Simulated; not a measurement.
According to r²SCAN (plane waves, PAW), CoCl2 in the trigonal phase (R-3m; Co on 3a, Cl on 6c) relaxes to a = 3.549 Å, c = 17.958 Å. Co has 6 nearest neighbours from 2.44 Å (octahedral); Cl has 3 nearest neighbours from 2.44 Å (trigonal pyramidal). Its formation energy from the elements is -0.95 eV/atom, with no fitted shifts.

The Kohn–Sham gap is 1.55 eV (indirect). The magnetic state found is ferromagnetic. The net moment is 1.00 μB per atom.

Measured, for comparison: ΔH_f (eV/atom) -1.08 [room temperature; 298 K; as given in Amanda Wang, Ryan Kingsbury, Matthew McDermott et al., Scientific Reports (2021), doi:10.1038/s41598-021-94550-5] against -0.95. The calculation is for a static lattice.

The workflow started from a Materials Project entry (that database holds measured and hypothetical structures alike); the Crystallography Open Database files this formula in space group No. 166, but the cells were not matched. Its standing as an ambient phase is unchecked. Symmetry was held in the r²SCAN relaxation; whether a distortion lowers the energy is not shown. Magnetic state: ferromagnetic, the only order run, not a proven ground state. The cell computed holds one magnetic atom, so no antiferromagnetic order was within reach. Other orbital occupations within this spin state were not tried. No Hubbard U is applied. A crystal of weakly bound layers computed without a dispersion correction: the cell and the soft elastic constants depend strongly on that. The references are the lowest solids computed at this level, not always the standard phases (solids in place of the gases).

Potentials: the later of the program's two PAW sets.
